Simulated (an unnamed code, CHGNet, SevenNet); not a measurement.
## Lattice parameter a of rock-salt ScN: levels of theory against measurement

Reference value: 4.501 Å (measured, room temperature, no zero-point or thermal correction, our sources range from 4.500 to 4.520; as tabulated in Ekuma et al. (2012), arXiv:1206.4277).

```csv
level (code),value (Å),difference (%)
CHGNet 0.3.0,4.523,+0.49
SevenNet-0,4.512,+0.24
LDA (unnamed code),4.428,-1.62
PBE (unnamed code),4.511,+0.22
PBEsol (unnamed code),4.466,-0.78
r²SCAN (unnamed code),4.498,-0.07
B3LYP (VWN-RPA form) (unnamed code),4.522,+0.47
HSE06 (unnamed code),4.489,-0.27
PBE0 (unnamed code),4.489,-0.27
r²SCAN0 (unnamed code),4.485,-0.36
r²SCANh (unnamed code),4.493,-0.18
Hartree–Fock (unnamed code),4.562,+1.36
```

The reference is not for a static lattice or low temperature, so close values are not ranked against it. Off by more than 1.25 %, or 1.75 % on the side where a correction would as a rule narrow the miss (bounds picked here): Hartree–Fock (+1.36 %).

The reference isn't brought to a static lattice, while the calculations are for one, so the differences are not the levels' errors alone. A static lattice is as a rule a little smaller than the measured one.  Cutoffs and k meshes differ between the levels. The unnamed code's density-functional and Hartree–Fock values are scalar-relativistic unless marked +SOC, with PAW data made under PBE.

Machine-learned potentials (CHGNet 0.3.0, SevenNet-0) are trained on DFT data: a solid inside that data is no test of them.

Differences are worked out from the printed values.

The unnamed code is a quantum-chemistry and plane-wave program.
